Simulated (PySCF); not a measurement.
# SiH⁺: the SCF solver's settings, part 3 of 4

PySCF 2.14.0; each run moves one setting of the base script, with the edits that it forces. The steps go on from the part before.

### 5 Damping 0.5

Edit 3 changes damping: none → 0.5.

Input file input.py:

```python
from pyscf import gto, dft
from pyscf.geomopt.geometric_solver import optimize

mol = gto.M(
    atom='Si 0 0 0; H 0 0 1.612',
    basis='x2c-svpall',
    charge=1,
    spin=0,
    verbose=4,
)
mf = dft.UKS(mol, xc='b3lyp5')
mf = mf.sfx2c1e()
mf.damp = 0.5
mf.diis_start_cycle = 8
mf.kernel()
g = mf.nuc_grad_method()
g.grid_response = True
mol_eq = optimize(g.as_scanner(), maxsteps=30)
print('optimised geometry (angstrom)')
print(mol_eq.tostring('raw'))
print('orbital energies (hartree):', [e[max(0, n-3):n+3].round(4) for e, n in zip(mf.mo_energy, mol.nelec)])
```

Command:

```sh
$ OMP_NUM_THREADS=1 python input.py
```

The log of the run:

```text
[... 23 set-up lines left out, the same as in an earlier log ...]
damping factor = 0.5
[... 2 set-up lines left out, the same as in an earlier log ...]
diis_start_cycle = 8
[... 32 set-up lines left out, the same as in an earlier log ...]
init E= -290.297687889177
[... the frontier-level lines of each cycle are left out ...]
cycle= 1 E= -290.135795479582  delta_E= 0.162  |g|= 0.164  |ddm|= 0.815
cycle= 2 E= -290.162004382514  delta_E= -0.0262  |g|= 0.0446  |ddm|= 0.397
cycle= 3 E= -290.164009773082  delta_E= -0.00201  |g|= 0.016  |ddm|= 0.11
cycle= 4 E= -290.164271766527  delta_E= -0.000262  |g|= 0.00684  |ddm|= 0.0397
cycle= 5 E= -290.164315063379  delta_E= -4.33e-05  |g|= 0.00322  |ddm|= 0.0159
cycle= 6 E= -290.164323366151  delta_E= -8.3e-06  |g|= 0.0016  |ddm|= 0.00676
cycle= 7 E= -290.164325145966  delta_E= -1.78e-06  |g|= 0.000805  |ddm|= 0.00301
cycle= 8 E= -290.164325689764  delta_E= -5.44e-07  |g|= 7.1e-05  |ddm|= 0.00278
cycle= 9 E= -290.164325694833  delta_E= -5.07e-09  |g|= 2.05e-05  |ddm|= 0.000259
cycle= 10 E= -290.164325695191  delta_E= -3.58e-10  |g|= 3.15e-06  |ddm|= 5.07e-05
Extra cycle  E= -290.164325695216  delta_E= -2.46e-11  |g|= 1.5e-06  |ddm|= 9.42e-06
converged SCF energy = -290.164325695216  <S^2> = 7.8153484e-11  2S+1 = 1
Create scanner for <class 'pyscf.grad.uks.Gradients'>
Create scanner for <class 'pyscf.x2c.sfx2c1e.sfX2C1eUKS'>
input.py

Current date and time:

#|     Arguments passed to driver run_optimizer():      |#
logIni                    <dir>
maxiter                   30
----------------------------------------------------------
Custom engine selected.
Bonds will be generated from interatomic distances less than 1.20 times sum of covalent radii
6 internal coordinates being used (instead of 6 Cartesians)
Internal coordinate system (atoms numbered from 1):
Distance 1-2
Translation-X 1-2
Translation-Y 1-2
Translation-Z 1-2
Rotation-A 1-2
Rotation-B 1-2
Rotation-C 1-2
> ===== Optimization Info: ====
> Job type: Energy minimization
> Maximum number of optimization cycles: 30
> Initial / maximum trust radius (Angstrom): 0.100 / 0.300
> Convergence Criteria:
> Will converge when all 5 criteria are reached:
>  |Delta-E| < 1.00e-06
>  RMS-Grad  < 3.00e-04
>  Max-Grad  < 4.50e-04
>  RMS-Disp  < 1.20e-03
>  Max-Disp  < 1.80e-03
> === End Optimization Info ===

Geometry optimization cycle 1
Cartesian coordinates (Angstrom)
 Atom        New coordinates             dX        dY        dZ
  Si   0.000000   0.000000   0.000000    0.000000  0.000000  0.000000
   H   0.000000   0.000000   1.612000    0.000000  0.000000  0.000000

WARN: Mole.unit (angstrom) is changed to Bohr

New geometry
   1 Si     0.000000000000   0.000000000000   0.000000000000 AA    0.000000000000   0.000000000000   0.000000000000 Bohr
   2 H      0.000000000000   0.000000000000   1.612000000000 AA    0.000000000000   0.000000000000   3.046238512799 Bohr

******** <class 'pyscf.scf.hf.sfX2C1eUKS_Scanner'> ********
method = sfX2C1eUKS_Scanner
initial guess = minao
damping factor = 0.5
level_shift factor = 0
DIIS = <class 'pyscf.scf.diis.CDIIS'>
diis_start_cycle = 8
diis_space = 8
diis_damp = 0
SCF conv_tol = 1e-09
SCF conv_tol_grad = None
SCF max_cycles = 50
direct_scf = True
direct_scf_tol = 1e-13
number electrons alpha = 7  beta = 7
XC library pyscf.dft.libxc version 7.0.0
    S. Lehtola, C. Steigemann, M. J.T. Oliveira, and M. A.L. Marques.,  SoftwareX 7, 1–5 (2018)
XC functionals = b3lyp5
    P. A. M. Dirac.,  Math. Proc. Cambridge Philos. Soc. 26, 376 (1930)
    F. Bloch.,  Z. Phys. 57, 545 (1929)
    A. D. Becke.,  Phys. Rev. A 38, 3098 (1988)
    C. Lee, W. Yang, and R. G. Parr.,  Phys. Rev. B 37, 785 (1988)
    B. Miehlich, A. Savin, H. Stoll, and H. Preuss.,  Chem. Phys. Lett. 157, 200 (1989)
    S. H. Vosko, L. Wilk, and M. Nusair.,  Can. J. Phys. 58, 1200 (1980)
radial grids:
    Treutler-Ahlrichs [JCP 102, 346 (1995); DOI:10.1063/1.469408] (M4) radial grids

becke partition: Becke, JCP 88, 2547 (1988); DOI:10.1063/1.454033
pruning grids: <function nwchem_prune>
grids dens level: 3
symmetrized grids: False
atomic radii adjust function: <function treutler_atomic_radii_adjust>
small_rho_cutoff = 0

******** <class 'pyscf.x2c.sfx2c1e.SpinFreeX2CHelper'> ********
approx = 1e
xuncontract = 1
Set gradient conv threshold to 3.16228e-05
tot grids = 28992
init E= -290.164325695216
cycle= 1 E= -290.164325695222  delta_E= -6.03e-12  |g|= 7.56e-07  |ddm|= 4.57e-06
Extra cycle  E= -290.164325695223  delta_E= -1.25e-12  |g|= 3.88e-07  |ddm|= 2.33e-06
converged SCF energy = -290.164325695223  <S^2> = 5.2704507e-12  2S+1 = 1

******** <class 'pyscf.grad.rhf.Gradients_Scanner'> for <class 'pyscf.scf.hf.sfX2C1eUKS_Scanner'> ********
unit = Eh/Bohr
grid_response = True
--------------- sfX2C1eUKS_Scanner gradients ---------------
         x                y                z
0 Si     0.0000000000    -0.0000000000    -0.0222694759
1 H    -0.0000000000     0.0000000000     0.0222694759
----------------------------------------------
cycle 1: E = -290.164325695  dE = -290.164  norm(grad) = 0.0314938
Step    0 : Gradient = 2.227e-02/2.227e-02 (rms/max) Energy = -290.1643256952
Hessian Eigenvalues: 5.00000e-02 5.00000e-02 5.00000e-02 ... 5.00000e-02 5.00000e-02 1.27617e-01

Geometry optimization cycle 2
Cartesian coordinates (Angstrom)
 Atom        New coordinates             dX        dY        dZ
  Si  -0.000000   0.000000   0.046171   -0.000000  0.000000  0.046171
   H   0.000000  -0.000000   1.565829    0.000000 -0.000000 -0.046171
New geometry
   1 Si    -0.000000000027   0.000000000016   0.046171458373 AA   -0.000000000050   0.000000000031   0.087251411097 Bohr
   2 H      0.000000000027  -0.000000000016   1.565828541627 AA    0.000000000050  -0.000000000031   2.958987101702 Bohr

******** <class 'pyscf.scf.hf.sfX2C1eUKS_Scanner'> ********
method = sfX2C1eUKS_Scanner
initial guess = minao
damping factor = 0.5
level_shift factor = 0
DIIS = <class 'pyscf.scf.diis.CDIIS'>
diis_start_cycle = 8
diis_space = 8
diis_damp = 0
SCF conv_tol = 1e-09
SCF conv_tol_grad = None
SCF max_cycles = 50
direct_scf = True
direct_scf_tol = 1e-13
number electrons alpha = 7  beta = 7
XC library pyscf.dft.libxc version 7.0.0
    S. Lehtola, C. Steigemann, M. J.T. Oliveira, and M. A.L. Marques.,  SoftwareX 7, 1–5 (2018)
XC functionals = b3lyp5
    P. A. M. Dirac.,  Math. Proc. Cambridge Philos. Soc. 26, 376 (1930)
    F. Bloch.,  Z. Phys. 57, 545 (1929)
    A. D. Becke.,  Phys. Rev. A 38, 3098 (1988)
    C. Lee, W. Yang, and R. G. Parr.,  Phys. Rev. B 37, 785 (1988)
    B. Miehlich, A. Savin, H. Stoll, and H. Preuss.,  Chem. Phys. Lett. 157, 200 (1989)
    S. H. Vosko, L. Wilk, and M. Nusair.,  Can. J. Phys. 58, 1200 (1980)
radial grids:
    Treutler-Ahlrichs [JCP 102, 346 (1995); DOI:10.1063/1.469408] (M4) radial grids

becke partition: Becke, JCP 88, 2547 (1988); DOI:10.1063/1.454033
pruning grids: <function nwchem_prune>
grids dens level: 3
symmetrized grids: False
atomic radii adjust function: <function treutler_atomic_radii_adjust>
small_rho_cutoff = 0

******** <class 'pyscf.x2c.sfx2c1e.SpinFreeX2CHelper'> ********
approx = 1e
xuncontract = 1
Set gradient conv threshold to 3.16228e-05
tot grids = 28992
init E= -290.195239652125
cycle= 1 E= -290.166033987249  delta_E= 0.0292  |g|= 0.0131  |ddm|= 0.0583
cycle= 2 E= -290.166226520397  delta_E= -0.000193  |g|= 0.00348  |ddm|= 0.0215
cycle= 3 E= -290.166240196678  delta_E= -1.37e-05  |g|= 0.00114  |ddm|= 0.00587
cycle= 4 E= -290.166241625046  delta_E= -1.43e-06  |g|= 0.000442  |ddm|= 0.00198
cycle= 5 E= -290.166241829471  delta_E= -2.04e-07  |g|= 0.000196  |ddm|= 0.000763
cycle= 6 E= -290.166241865887  delta_E= -3.64e-08  |g|= 9.41e-05  |ddm|= 0.000323
cycle= 7 E= -290.166241873533  delta_E= -7.65e-09  |g|= 4.75e-05  |ddm|= 0.00015
cycle= 8 E= -290.166241875962  delta_E= -2.43e-09  |g|= 6.13e-06  |ddm|= 0.000152
cycle= 9 E= -290.166241876  delta_E= -3.77e-11  |g|= 1.51e-06  |ddm|= 2.83e-05
Extra cycle  E= -290.166241876001  delta_E= -1.53e-12  |g|= 4.49e-07  |ddm|= 3.91e-06
converged SCF energy = -290.166241876001  <S^2> = -6.2172489e-15  2S+1 = 1

******** <class 'pyscf.grad.rhf.Gradients_Scanner'> for <class 'pyscf.scf.hf.sfX2C1eUKS_Scanner'> ********
unit = Eh/Bohr
grid_response = True
--------------- sfX2C1eUKS_Scanner gradients ---------------
         x                y                z
0 Si    -0.0000000000    -0.0000000000     0.0019614413
1 H     0.0000000000     0.0000000000    -0.0019614413
----------------------------------------------
cycle 2: E = -290.166241876  dE = -0.00191618  norm(grad) = 0.0027739
Step    1 : Displace = 4.617e-02/4.617e-02 (rms/max) Trust = 1.000e-01 (=) Grad = 1.961e-03/1.961e-03 (rms/max) E (change) = -290.1662418760 (-1.916e-03) Quality = 0.986
Hessian Eigenvalues: 5.00000e-02 5.00000e-02 5.00000e-02 ... 5.00000e-02 5.00000e-02 1.38857e-01

Geometry optimization cycle 3
Cartesian coordinates (Angstrom)
 Atom        New coordinates             dX        dY        dZ
  Si   0.000000   0.000000   0.042434    0.000000  0.000000 -0.003737
   H  -0.000000  -0.000000   1.569566   -0.000000 -0.000000  0.003737
New geometry
   1 Si     0.000000000032   0.000000000029   0.042433976801 AA    0.000000000060   0.000000000055   0.080188594530 Bohr
   2 H     -0.000000000032  -0.000000000029   1.569566023199 AA   -0.000000000060  -0.000000000055   2.966049918269 Bohr

******** <class 'pyscf.scf.hf.sfX2C1eUKS_Scanner'> ********
method = sfX2C1eUKS_Scanner
initial guess = minao
damping factor = 0.5
level_shift factor = 0
DIIS = <class 'pyscf.scf.diis.CDIIS'>
diis_start_cycle = 8
diis_space = 8
diis_damp = 0
SCF conv_tol = 1e-09
SCF conv_tol_grad = None
SCF max_cycles = 50
direct_scf = True
direct_scf_tol = 1e-13
number electrons alpha = 7  beta = 7
XC library pyscf.dft.libxc version 7.0.0
    S. Lehtola, C. Steigemann, M. J.T. Oliveira, and M. A.L. Marques.,  SoftwareX 7, 1–5 (2018)
XC functionals = b3lyp5
    P. A. M. Dirac.,  Math. Proc. Cambridge Philos. Soc. 26, 376 (1930)
    F. Bloch.,  Z. Phys. 57, 545 (1929)
    A. D. Becke.,  Phys. Rev. A 38, 3098 (1988)
    C. Lee, W. Yang, and R. G. Parr.,  Phys. Rev. B 37, 785 (1988)
    B. Miehlich, A. Savin, H. Stoll, and H. Preuss.,  Chem. Phys. Lett. 157, 200 (1989)
    S. H. Vosko, L. Wilk, and M. Nusair.,  Can. J. Phys. 58, 1200 (1980)
radial grids:
    Treutler-Ahlrichs [JCP 102, 346 (1995); DOI:10.1063/1.469408] (M4) radial grids

becke partition: Becke, JCP 88, 2547 (1988); DOI:10.1063/1.454033
pruning grids: <function nwchem_prune>
grids dens level: 3
symmetrized grids: False
atomic radii adjust function: <function treutler_atomic_radii_adjust>
small_rho_cutoff = 0

******** <class 'pyscf.x2c.sfx2c1e.SpinFreeX2CHelper'> ********
approx = 1e
xuncontract = 1
Set gradient conv threshold to 3.16228e-05
tot grids = 28992
init E= -290.163962014807
cycle= 1 E= -290.166251534874  delta_E= -0.00229  |g|= 0.00106  |ddm|= 0.00494
cycle= 2 E= -290.166252793001  delta_E= -1.26e-06  |g|= 0.000282  |ddm|= 0.00174
cycle= 3 E= -290.166252882032  delta_E= -8.9e-08  |g|= 9.25e-05  |ddm|= 0.000469
cycle= 4 E= -290.166252891364  delta_E= -9.33e-09  |g|= 3.62e-05  |ddm|= 0.000157
cycle= 5 E= -290.166252892711  delta_E= -1.35e-09  |g|= 1.61e-05  |ddm|= 6.07e-05
cycle= 6 E= -290.166252892954  delta_E= -2.42e-10  |g|= 7.74e-06  |ddm|= 2.59e-05
Extra cycle  E= -290.16625289302  delta_E= -6.66e-11  |g|= 1.26e-06  |ddm|= 2.44e-05
converged SCF energy = -290.16625289302  <S^2> = -3.5527137e-15  2S+1 = 1

******** <class 'pyscf.grad.rhf.Gradients_Scanner'> for <class 'pyscf.scf.hf.sfX2C1eUKS_Scanner'> ********
unit = Eh/Bohr
grid_response = True
--------------- sfX2C1eUKS_Scanner gradients ---------------
         x                y                z
0 Si     0.0000000000    -0.0000000000    -0.0003892218
1 H    -0.0000000000     0.0000000000     0.0003892218
----------------------------------------------
cycle 3: E = -290.166252893  dE = -1.1017e-05  norm(grad) = 0.000550443
Step    2 : Displace = 3.737e-03/3.737e-03 (rms/max) Trust = 1.414e-01 (+) Grad = 3.892e-04/3.892e-04 (rms/max) E (change) = -290.1662528930 (-1.102e-05) Quality = 0.795
Hessian Eigenvalues: 5.00000e-02 5.00000e-02 5.00000e-02 ... 5.00000e-02 5.00000e-02 1.66411e-01

Geometry optimization cycle 4
Cartesian coordinates (Angstrom)
 Atom        New coordinates             dX        dY        dZ
  Si  -0.000000   0.000000   0.043053   -0.000000  0.000000  0.000619
   H   0.000000  -0.000000   1.568947    0.000000 -0.000000 -0.000619
New geometry
   1 Si    -0.000000000007   0.000000000063   0.043052827464 AA   -0.000000000014   0.000000000120   0.081358052795 Bohr
   2 H      0.000000000007  -0.000000000063   1.568947172536 AA    0.000000000014  -0.000000000120   2.964880460004 Bohr

******** <class 'pyscf.scf.hf.sfX2C1eUKS_Scanner'> ********
method = sfX2C1eUKS_Scanner
initial guess = minao
damping factor = 0.5
level_shift factor = 0
DIIS = <class 'pyscf.scf.diis.CDIIS'>
diis_start_cycle = 8
diis_space = 8
diis_damp = 0
SCF conv_tol = 1e-09
SCF conv_tol_grad = None
SCF max_cycles = 50
direct_scf = True
direct_scf_tol = 1e-13
number electrons alpha = 7  beta = 7
XC library pyscf.dft.libxc version 7.0.0
    S. Lehtola, C. Steigemann, M. J.T. Oliveira, and M. A.L. Marques.,  SoftwareX 7, 1–5 (2018)
XC functionals = b3lyp5
    P. A. M. Dirac.,  Math. Proc. Cambridge Philos. Soc. 26, 376 (1930)
    F. Bloch.,  Z. Phys. 57, 545 (1929)
    A. D. Becke.,  Phys. Rev. A 38, 3098 (1988)
    C. Lee, W. Yang, and R. G. Parr.,  Phys. Rev. B 37, 785 (1988)
    B. Miehlich, A. Savin, H. Stoll, and H. Preuss.,  Chem. Phys. Lett. 157, 200 (1989)
    S. H. Vosko, L. Wilk, and M. Nusair.,  Can. J. Phys. 58, 1200 (1980)
radial grids:
    Treutler-Ahlrichs [JCP 102, 346 (1995); DOI:10.1063/1.469408] (M4) radial grids

becke partition: Becke, JCP 88, 2547 (1988); DOI:10.1063/1.454033
pruning grids: <function nwchem_prune>
grids dens level: 3
symmetrized grids: False
atomic radii adjust function: <function treutler_atomic_radii_adjust>
small_rho_cutoff = 0

******** <class 'pyscf.x2c.sfx2c1e.SpinFreeX2CHelper'> ********
approx = 1e
xuncontract = 1
Set gradient conv threshold to 3.16228e-05
tot grids = 28992
init E= -290.166633617913
cycle= 1 E= -290.16625331649  delta_E= 0.00038  |g|= 0.000175  |ddm|= 0.000811
cycle= 2 E= -290.166253350918  delta_E= -3.44e-08  |g|= 4.66e-05  |ddm|= 0.000288
cycle= 3 E= -290.166253353354  delta_E= -2.44e-09  |g|= 1.53e-05  |ddm|= 7.77e-05
cycle= 4 E= -290.166253353609  delta_E= -2.55e-10  |g|= 5.98e-06  |ddm|= 2.6e-05
Extra cycle  E= -290.166253353651  delta_E= -4.27e-11  |g|= 1.64e-06  |ddm|= 2.01e-05
converged SCF energy = -290.166253353651  <S^2> = -4.4408921e-15  2S+1 = 1

******** <class 'pyscf.grad.rhf.Gradients_Scanner'> for <class 'pyscf.scf.hf.sfX2C1eUKS_Scanner'> ********
unit = Eh/Bohr
grid_response = True
--------------- sfX2C1eUKS_Scanner gradients ---------------
         x                y                z
0 Si    -0.0000000000     0.0000000000    -0.0000040760
1 H     0.0000000000    -0.0000000000     0.0000040760
----------------------------------------------
cycle 4: E = -290.166253354  dE = -4.60631e-07  norm(grad) = 5.76431e-06
Step    3 : Displace = 6.189e-04/6.189e-04 (rms/max) Trust = 2.000e-01 (+) Grad = 4.076e-06/4.076e-06 (rms/max) E (change) = -290.1662533537 (-4.606e-07) Quality = 1.012
Hessian Eigenvalues: 5.00000e-02 5.00000e-02 5.00000e-02 ... 5.00000e-02 5.00000e-02 1.66411e-01
Converged! =D

    #| If this code has benefited your research, please support us by citing: |#
    #| Wang, L.-P.; Song, C.C. (2016) "Geometry optimization made simple with |#
    #| translation and rotation coordinates", J. Chem, Phys. 144, 214108.     |#
    #|                                     |#
optimised geometry (angstrom)
Si         -0.00000000        0.00000000        0.04305283
H           0.00000000       -0.00000000        1.56894717
orbital energies (hartree): [array([-4.0104, -0.7648, -0.5518, -0.3938, -0.3938, -0.2063]), array([-4.0104, -0.7648, -0.5518, -0.3938, -0.3938, -0.2063])]
```

Wall time 5.2 s (1 thread of Arm Neoverse V1, shared host).

This run: at the starting geometry E(SCF) = -290.164326 Eh (no change), 10 cycles, optimised bond 1.526 Å in 4 steps; the optimisation lowers the energy by 0.052 eV.

The script also starts DIIS later, which adds to the count of cycles.

Relaxation path:

| step | energy from step 1 (hartree) |
| --- | --- |
| 1 | 0.000000 |
| 2 | -0.001916 |
| 3 | -0.001927 |
| 4 | -0.001928 |

The bond:

| bond | before (Å) | after (Å) | change (Å) |
| --- | --- | --- | --- |
| Si1–H2 | 1.612 | 1.526 | -0.086 |

(Part 3 of 4 ends here.)
